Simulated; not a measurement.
# SiNF+ (doublet): from Hartree-Fock to the top rungs, def2-QZVPP

Aim: climb from Hartree-Fock through coupled cluster for SiNF+ (doublet) at one geometry and basis, and see what each rung misses.

Program: an electronic-structure code, Gaussian basis. Level of theory: def2-QZVPP, core rule «outside noble gas», up to 7 orbitals frozen. These are calculated values, not measurements.

Plan: UHF; ROHF; CCSD(T) on UHF.

2 further runs of the same task are left out: 2 set aside as unsound or not needed.

## Step 1: The geometry

The geometry is a PBE0/def2-TZVP stationary point (not a proven minimum) of the parent state, kept for this charge and spin.

3 atoms, charge 1, spin multiplicity 2.

Atoms are counted from 1 here; the program's logs count them from 0.

Bond lengths: F1–Si2 1.576 Å, Si2–N3 1.557 Å. Angles: F1–Si2–N3 180.0°.

In the tables R marks a restricted open-shell determinant and U an unrestricted one; energies count from the table's Hartree-Fock row.

## Step 2: UHF

Input file in.yaml:

```yaml
crystal:
  periodic: [false, false, false]
  atoms:
    - {symbol: F, position_ang: [0.000000, 0.000000, 1.569800]}
    - {symbol: Si, position_ang: [0.000000, 0.000000, -0.006200]}
    - {symbol: N, position_ang: [0.000000, 0.000000, -1.563600]}
basis:
  gaussian: {orbitals: "def2-QZVPP.json"}
total_charge: 1
magnetization: {spin_polarized: true, initial_magnetization: 1}
hamiltonian: {xc: hf}
output: {orbitals: {seedname: orbitals}}
```

Started as:

```bash
dft run in.yaml --threads 1 --pin off --events-out ev --progress --plain --max-ram 2393MiB
```

The log of the run:

```text
Functional definition: HF
  name "HF"
  cite "Fock, Z. Phys. 61, 126 (1930) doi:10.1007/BF01340294"
  parent pbe
  exchange = exact_x
  correlation = 0
887 factors; their error is unknown
mean field evaluation 1: about -12034.6481 eV, gradient 4.3e1 eV
mean field evaluation 2: about -12037.2547 eV, gradient 3.3e1 eV
mean field evaluation 4: about -12040.5123 eV, gradient 9.0e-1 eV
mean field evaluation 8: about -12040.5358 eV, gradient 2.6e-1 eV
mean field evaluation 16: about -12040.5577 eV, gradient 1.9e-1 eV
mean field evaluation 32: about -12040.6180 eV, gradient 8.1e-2 eV
mean field evaluation 64: about -12040.5940 eV, gradient 3.5e-1 eV
mean field evaluation 96: about -12040.1795 eV, gradient 2.3e0 eV
mean field evaluation 128: about -12039.9069 eV, gradient 3.9e0 eV
mean field evaluation 160: about -12039.4306 eV, gradient 1.5e0 eV
mean field evaluation 192: about -12038.8867 eV, gradient 7.9e-1 eV
mean field evaluation 224: about -12040.6178 eV, gradient 3.2e-3 eV
mean field evaluation 256: about -12039.0923 eV, gradient 6.1e-1 eV
mean field evaluation 288: about -12040.6178 eV, gradient 3.4e-4 eV
mean field evaluation 320: about -12040.6178 eV, gradient 1.2e-2 eV
mean field -12040.61810370 eV, -442.4845538868 hartree, gradient 7.5e-6 eV, S^2 0.973916; 3 other end points of the search recorded, 0 dependent functions left out
reference -12040.61810370 eV, -442.4845538868 hartree; 15, 14 occupied and 169, 170 virtual orbitals, 887 factors
Total energy: -12040.61810370 eV, -442.4845538868 hartree
```

It took 68 s on 1 thread of Arm Neoverse N1, shared host; peak memory 0.41 GiB.

From the report: ⟨S²⟩ of the determinant 0.974 (pure doublet: 0.75).

## Step 3: ROHF

Changes to in.yaml since step 2:

```diff
@@ -9,3 +9,3 @@
 total_charge: 1
-magnetization: {spin_polarized: true, initial_magnetization: 1}
+magnetization: {spin_polarized: false, initial_magnetization: 1}
 hamiltonian: {xc: hf}
```

Launched as before.

The log of the run:

```text
Functional definition: HF
  name "HF"
  cite "Fock, Z. Phys. 61, 126 (1930) doi:10.1007/BF01340294"
  parent pbe
  exchange = exact_x
  correlation = 0
887 factors; their error is unknown
mean field evaluation 1: about -12034.6644 eV, gradient 6.1e1 eV
mean field evaluation 2: about -12036.6480 eV, gradient 4.8e1 eV
mean field evaluation 4: about -12040.3952 eV, gradient 1.8e0 eV
mean field evaluation 8: about -12040.4215 eV, gradient 1.2e-1 eV
mean field evaluation 16: about -11983.2162 eV, gradient 8.6e1 eV
mean field -12040.46575653 eV, -442.4789552315 hartree, gradient 4.7e-6 eV, S^2 0.750000; 0 other end points of the search recorded, 0 dependent functions left out
reference -12040.46575653 eV, -442.4789552315 hartree; 15, 14 occupied and 169, 170 virtual orbitals, 887 factors
Total energy: -12040.46575653 eV, -442.4789552315 hartree
```

Wall time 6 s (1 thread of Arm Neoverse N1, shared host); peak memory 0.31 GiB.

## Step 4: CCSD(T) on UHF

Changes to in.yaml since step 3:

```diff
@@ -9,4 +9,3 @@
 total_charge: 1
-magnetization: {spin_polarized: false, initial_magnetization: 1}
-hamiltonian: {xc: hf}
-output: {orbitals: {seedname: orbitals}}
+magnetization: {spin_polarized: true, initial_magnetization: 1}
+correlation: {method: ccsd_t, electrons: outside_noble_gas}
```

Started as:

```bash
dft run in.yaml --threads 4 --pin off --events-out ev --progress --plain --max-ram 9574MiB
```

The log of the run (excerpt; [...] marks lines left out):

```text
Functional definition: HF
  name "HF"
  cite "Fock, Z. Phys. 61, 126 (1930) doi:10.1007/BF01340294"
  parent pbe
[...]
1129 factors; integrals over basis functions are off by at most 1.1e-3 eV
[...]
mean field -12040.61833206 eV, -442.4845622790 hartree, gradient 3.4e-6 eV, S^2 0.973912; 22 other end points of the search recorded, 0 dependent functions left out
determinant -12040.61833206 eV, -442.4845622790 hartree, with singles and doubles -12055.72324102 eV, -443.0396574447 hartree
determinant -12040.61806224 eV, -442.4845523634 hartree, with singles and doubles -12055.72744042 eV, -443.0398117698 hartree
determinant -12039.30262767 eV, -442.4362110343 hartree, with singles and doubles -12053.20281267 eV, -442.9470334114 hartree
determinant -12039.11986126 eV, -442.4294944928 hartree, with singles and doubles -12054.16242673 eV, -442.9822985775 hartree
[...]
determinant -12037.36833987 eV, -442.3651272688 hartree, with singles and doubles -12051.54478087 eV, -442.8861018663 hartree
determinant -12037.14283640 eV, -442.3568401692 hartree, with singles and doubles -12051.84042622 eV, -442.8969666327 hartree
determinant -12040.61833206 eV, -442.4845622790 hartree, with singles and doubles -12055.60275451 eV, -443.0352296471 hartree
determinant -12040.61806224 eV, -442.4845523634 hartree, with singles and doubles -12055.60340452 eV, -443.0352535346 hartree
7 core orbitals not correlated: weight in the atoms' cores, before any rotation towards them, 1.000 or more for the frozen orbitals, at most 0.000 for the correlated occupied ones
reference -12040.61806224 eV, -442.4845523634 hartree; 8, 7 occupied and 169, 170 virtual orbitals, 1129 factors
second order -14.58395945 eV of doubles, -0.00000000 eV of singles
cycle   1  -14.98534498 eV  change   -2.7e-6 eV  update   3.2e-6
perturbative correction -0.70825125 eV, -0.0260277532 hartree
Total energy: -12056.31165847 eV, -443.0612813870 hartree
```

Run time: 4.2 min. Hardware: 4 threads of Arm Neoverse N1, shared host; peak memory 4.4 GiB.

From the report: ⟨S²⟩ of the determinant 0.960 (pure doublet: 0.75); correlation -15.6936 eV; T1 0.044; largest double amplitude 0.08.

## Step 5: All levels against the top one

No level here is safe as a reference; UCCSD(T) serves as a yardstick only. 

Differences are taken before rounding.

```csv
method,energy from the lowest ROHF (kcal/mol),from UCCSD(T) (kcal/mol),time
ROHF,0.00,+365.42,
UHF,-3.51,+361.90,
UMP2,-339.83,+25.59,
UCCSD,-349.08,+16.33,
UCCSD(T),-365.42,0,4.2 min
```

## Step 6: Results

| quantity | value |
| --- | --- |
| UCCSD(T) from the ROHF energy | -15.8459 eV |
| UMP2 from UCCSD(T) | +25.59 kcal/mol |

Warnings: spin contamination.
